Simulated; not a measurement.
# CH5Al (triplet): one geometry, many settings at distance Al1–H4 along a hydrogen transfer = 2.137 Å

What do other methods and options give for CH5Al (triplet) at this geometry, and how long do they take?

Program: an electronic-structure code, Gaussian basis. Level of theory: the settings change from run to run. These are calculated values, not measurements.

10 further runs of the same task are left out: 1 for a mislabelled method, 7 that didn't finish, 2 set aside as unsound or not needed.

### 1 The system

The geometry derives from fragments relaxed apart (PBE0/def2-TZVP) and kept rigid, so it is no stationary point. A hydrogen atom is moved between rigid fragments.

7 atoms, charge 0, spin multiplicity 3.

Atoms are counted from 1 here; the program's logs count them from 0.

Bond lengths: Al1–H2 1.586 Å, Al1–H3 1.586 Å, H4–C5 1.310 Å, C5–H6 1.079 Å, C5–H7 1.079 Å. Angles: H2–Al1–H3 120.0°, H4–C5–H6 112.6°, H4–C5–H7 112.6°, H6–C5–H7 134.8°.

### 2 CCSD on UHF/cc-pVDZ

in.yaml

```yaml
crystal:
  periodic: [false, false, false]
  atoms:
    - {symbol: Al, position_ang: [-1.129650, 0.000000, 0.000000]}
    - {symbol: H, position_ang: [-1.922573, 1.373384, 0.000000]}
    - {symbol: H, position_ang: [-1.922573, -1.373384, 0.000000]}
    - {symbol: H, position_ang: [1.007350, 0.000000, 0.000000]}
    - {symbol: C, position_ang: [2.317350, 0.000000, 0.000000]}
    - {symbol: H, position_ang: [2.731818, 0.000000, 0.996161]}
    - {symbol: H, position_ang: [2.731818, 0.000000, -0.996161]}
basis:
  gaussian: {orbitals: cc-pVDZ}
magnetization: {spin_polarized: true, initial_magnetization: 2}
correlation: {method: ccsd, electrons: valence}
scf: {omitted_lower_state_checks: [cluster_reference]}
```

Started as:

```console
dft run in.yaml --threads 1 --pin off --events-out ev --progress --plain --max-ram 2393MiB
```

The program printed:

```text
Functional definition: HF
  name "HF"
  cite "Fock, Z. Phys. 61, 126 (1930) doi:10.1007/BF01340294"
  parent pbe
  exchange = exact_x
  correlation = 0
these checks for a lower state are left out or cut short: cluster_reference
526 factors; integrals over basis functions are off by at most 2.0e-3 eV
mean field evaluation 1: about -7687.1148 eV, gradient 1.2e1 eV
mean field evaluation 2: about -7687.1497 eV, gradient 1.2e1 eV
mean field evaluation 4: about -7688.4898 eV, gradient 1.8e0 eV
mean field evaluation 8: about -7688.5389 eV, gradient 2.6e-1 eV
mean field evaluation 16: about -7688.5409 eV, gradient 1.6e-6 eV
mean field -7688.54094652 eV, -282.5486683044 hartree, gradient 1.6e-6 eV, S^2 2.041990; 2 other end points of the search recorded, 0 dependent functions left out
6 core orbitals not correlated: weight in the atoms' cores, before any rotation towards them, 1.000 or more for the frozen orbitals, at most 0.000 for the correlated occupied ones
reference -7688.54094652 eV, -282.5486683044 hartree; 7, 5 occupied and 44, 46 virtual orbitals, 526 factors
second order -5.13322709 eV of doubles, -0.00000000 eV of singles
cycle   1  -5.97548924 eV  change   -8.4e-1 eV  update   6.8e-2
cycle   2  -6.30567427 eV  change   -3.3e-1 eV  update   2.8e-2
cycle   3  -6.33084904 eV  change   -2.5e-2 eV  update   9.7e-3
cycle   4  -6.33200065 eV  change   -1.2e-3 eV  update   3.3e-3
cycle   5  -6.33283998 eV  change   -8.4e-4 eV  update   1.3e-3
cycle   6  -6.33295813 eV  change   -1.2e-4 eV  update   4.8e-4
cycle   7  -6.33309422 eV  change   -1.4e-4 eV  update   1.9e-4
cycle   8  -6.33315268 eV  change   -5.8e-5 eV  update   6.8e-5
cycle   9  -6.33313674 eV  change    1.6e-5 eV  update   2.6e-5
cycle  10  -6.33313227 eV  change    4.5e-6 eV  update   9.8e-6
Total energy: -7694.87407879 eV, -282.7814066224 hartree
Checks for a lower state left out: cluster_reference
```

Wall time 1.4 s (1 thread of Arm Neoverse V1, shared host).

From the report: ⟨S²⟩ of the determinant 2.042 (pure triplet: 2.00); correlation -6.3331 eV; T1 0.015; largest double amplitude 0.04.

### 3 BCCD/def2-SVP

Changes to in.yaml since step 2:

```diff
@@ -11,5 +11,6 @@
 basis:
-  gaussian: {orbitals: cc-pVDZ}
-magnetization: {spin_polarized: true, initial_magnetization: 2}
-correlation: {method: ccsd, electrons: valence}
-scf: {omitted_lower_state_checks: [cluster_reference]}
+  gaussian: {orbitals: def2-SVP, point_charges: [{charge: 0.50, position_ang: [6.396, -0.413, 0.666]}]}
+magnetization: {spin_polarized: false, initial_magnetization: 2}
+hamiltonian: {xc: {name: PBE0}}
+correlation: {method: bccd, electrons: outside_noble_gas}
+scf: {lower_state_search: full}
```

The command is unchanged.

The program printed, cut to the lines that bear on the results:

```text
Functional definition: PBE0
  name "PBE0"
  cite "Adamo & Barone, J. Chem. Phys. 110, 6158 (1999) doi:10.1063/1.478522"
  cite "Perdew, Burke & Ernzerhof, Phys. Rev. Lett. 77, 3865 (1996) doi:10.1103/PhysRevLett.77.3865"
  parent pbe
[...]
567 factors; integrals over basis functions are off by at most 1.4e-3 eV
[...]
mean field -7703.10928686 eV, -283.0840449372 hartree, gradient 2.9e-6 eV, S^2 2.000000; 8 other end points of the search recorded, 0 dependent functions left out
6 core orbitals not correlated: weight in the atoms' cores, before any rotation towards them, 1.000 or more for the frozen orbitals, at most 0.000 for the correlated occupied ones
reference -7685.08315972 eV, -282.4215969831 hartree; 7, 5 occupied and 44, 46 virtual orbitals, 567 factors
second order -5.39432936 eV of doubles, -0.27013820 eV of singles
cycle   1  -6.39776241 eV  change   -7.3e-1 eV  update   6.1e-2
[...]
cycle  10  -6.66597791 eV  change   -1.0e-6 eV  update   6.0e-6
Total energy: -7691.74913763 eV, -282.6665671529 hartree
```

Run time: 11 s. Hardware: 1 thread of Arm Neoverse V1, shared host.

From the report: correlation -6.6660 eV; largest double amplitude 0.03.

### 4 BCCD(T)/cc-pVDZ

Changes to in.yaml since step 3:

```diff
@@ -11,6 +11,6 @@
 basis:
-  gaussian: {orbitals: def2-SVP, point_charges: [{charge: 0.50, position_ang: [6.396, -0.413, 0.666]}]}
-magnetization: {spin_polarized: false, initial_magnetization: 2}
-hamiltonian: {xc: {name: PBE0}}
-correlation: {method: bccd, electrons: outside_noble_gas}
-scf: {lower_state_search: full}
+  gaussian: {orbitals: cc-pVDZ}
+magnetization: {spin_polarized: true, initial_magnetization: 2}
+hamiltonian: {xc: {name: PBE}}
+correlation: {method: bccd_t, electrons: outside_noble_gas, diis_vectors: 2}
+output: {forces: true}
```

Launched as before.

The program printed, cut to the lines that bear on the results:

```text
Functional definition: PBE
  name "PBE"
  cite "Perdew, Burke & Ernzerhof, Phys. Rev. Lett. 77, 3865 (1996) doi:10.1103/PhysRevLett.77.3865"
  parent pbe
[...]
526 factors; integrals over basis functions are off by at most 2.0e-3 eV
[...]
mean field -7705.08826709 eV, -283.1567711191 hartree, gradient 4.3e-6 eV, S^2 2.006827; 4 other end points of the search recorded, 0 dependent functions left out
6 core orbitals not correlated: weight in the atoms' cores, before any rotation towards them, 1.000 or more for the frozen orbitals, at most 0.000 for the correlated occupied ones
reference -7688.03489718 eV, -282.5300713341 hartree; 7, 5 occupied and 44, 46 virtual orbitals, 526 factors
second order -5.44460222 eV of doubles, -0.27883354 eV of singles
cycle   1  -6.46402138 eV  change   -7.4e-1 eV  update   6.0e-2
[...]
cycle  17  -6.74335748 eV  change   -1.9e-7 eV  update   6.4e-7
perturbative correction -0.13142517 eV, -0.0048297859 hartree
[...]
Total energy: -7694.90967983 eV, -282.7827149366 hartree
Atom 0 at    -1.129650     0.000000     0.000000 Å, force    -0.106902     0.000000    -0.000000 eV/Å
Atom 1 at    -1.922573     1.373384     0.000000 Å, force    -0.189007     0.190073    -0.000000 eV/Å
Atom 2 at    -1.922573    -1.373384     0.000000 Å, force    -0.189007    -0.190073     0.000000 eV/Å
Atom 3 at     1.007350     0.000000     0.000000 Å, force     3.129557     0.000000    -0.000000 eV/Å
Atom 4 at     2.317350     0.000000     0.000000 Å, force    -4.356447    -0.000000     0.000000 eV/Å
Atom 5 at     2.731818     0.000000     0.996161 Å, force     0.855902    -0.000000     0.295329 eV/Å
Atom 6 at     2.731818     0.000000    -0.996161 Å, force     0.855902    -0.000000    -0.295329 eV/Å
Dipole moment:     0.134035     0.000000     0.000000 e Å
```

It took 16 s on 1 thread of Arm Neoverse V1, shared host; peak memory 0.32 GiB.

From the report: ⟨S²⟩ of the determinant 2.007 (pure triplet: 2.00); correlation -6.8748 eV; largest double amplitude 0.04.

### 5 BCCD on UHF/cc-pVDZ

Changes to in.yaml since step 4:

```diff
@@ -13,4 +13,3 @@
 magnetization: {spin_polarized: true, initial_magnetization: 2}
-hamiltonian: {xc: {name: PBE}}
-correlation: {method: bccd_t, electrons: outside_noble_gas, diis_vectors: 2}
+correlation: {method: bccd, electrons: valence}
 output: {forces: true}
```

The command is unchanged.

The program printed, cut to the lines that bear on the results:

```text
Functional definition: HF
  name "HF"
  cite "Fock, Z. Phys. 61, 126 (1930) doi:10.1007/BF01340294"
  parent pbe
[...]
526 factors; integrals over basis functions are off by at most 2.0e-3 eV
[...]
mean field -7688.54094652 eV, -282.5486683044 hartree, gradient 1.6e-6 eV, S^2 2.041990; 3 other end points of the search recorded, 0 dependent functions left out
determinant -7688.54094652 eV, -282.5486683044 hartree, with singles and doubles -7694.87378656 eV, -282.7813958835 hartree
determinant -7687.06226656 eV, -282.4943278180 hartree, with singles and doubles -7693.56499897 eV, -282.7332988266 hartree
6 core orbitals not correlated: weight in the atoms' cores, before any rotation towards them, 1.000 or more for the frozen orbitals, at most 0.000 for the correlated occupied ones
reference -7688.54094652 eV, -282.5486683044 hartree; 7, 5 occupied and 44, 46 virtual orbitals, 526 factors
second order -5.13322709 eV of doubles, -0.00000000 eV of singles
cycle   1  -6.32926358 eV  change    3.6e-3 eV  update   3.6e-3
[...]
cycle  10  -6.32870759 eV  change    4.5e-7 eV  update   6.8e-7
[...]
Total energy: -7694.86965411 eV, -282.7812440186 hartree
Atom 0 at    -1.129650     0.000000     0.000000 Å, force    -0.147553     0.000000     0.000000 eV/Å
Atom 1 at    -1.922573     1.373384     0.000000 Å, force    -0.176649     0.170835    -0.000000 eV/Å
Atom 2 at    -1.922573    -1.373384     0.000000 Å, force    -0.176649    -0.170835     0.000000 eV/Å
Atom 3 at     1.007350     0.000000     0.000000 Å, force     3.192430    -0.000000    -0.000000 eV/Å
Atom 4 at     2.317350     0.000000     0.000000 Å, force    -4.377231    -0.000000    -0.000000 eV/Å
Atom 5 at     2.731818     0.000000     0.996161 Å, force     0.842826    -0.000000     0.247720 eV/Å
Atom 6 at     2.731818     0.000000    -0.996161 Å, force     0.842826    -0.000000    -0.247720 eV/Å
Dipole moment:     0.133364    -0.000000     0.000000 e Å
```

It took 8.5 s on 1 thread of Arm Neoverse V1, shared host; peak memory 0.28 GiB.

From the report: ⟨S²⟩ of the determinant 2.042 (pure triplet: 2.00); correlation -6.3287 eV; largest double amplitude 0.04.

### 6 The runs in one table

Where basis and cores are those of an earlier UCCSDT(Q)/cc-pVDZ run (-7695.0341 eV), and the state is the same kind, the miss against it is given.

```
                                                  level         correlated  functions  energy (eV)  from UCCSDT(Q) (meV)   time
                                    CCSD on UHF/cc-pVDZ            valence         57   -7694.8741                 160.1  1.4 s
BCCD/def2-SVP (beside a point charge, on PBE0 orbitals)  outside noble gas         57   -7691.7491                         11 s
                      BCCD(T)/cc-pVDZ (on PBE orbitals)  outside noble gas         57   -7694.9097                 124.4   16 s
                                    BCCD on UHF/cc-pVDZ            valence         57   -7694.8697                 164.5  8.5 s
```

### 7 What came out

| quantity | value |
| --- | --- |
| runs | 4 |
| quickest | CCSD on UHF/cc-pVDZ, 1.4 s |
| slowest | BCCD(T)/cc-pVDZ (on PBE orbitals), 16 s |

What this shows: Total energies in different bases, with other cores or another treatment of relativity can't be set against each other. BCCD(T)/cc-pVDZ (on PBE orbitals) took 12 times as long as CCSD on UHF/cc-pVDZ; the jobs differ in more than the method. Among the correlated runs with a miss given, it spans +124 to +164 meV. Cores frozen from Kohn-Sham orbitals shift the total energy.
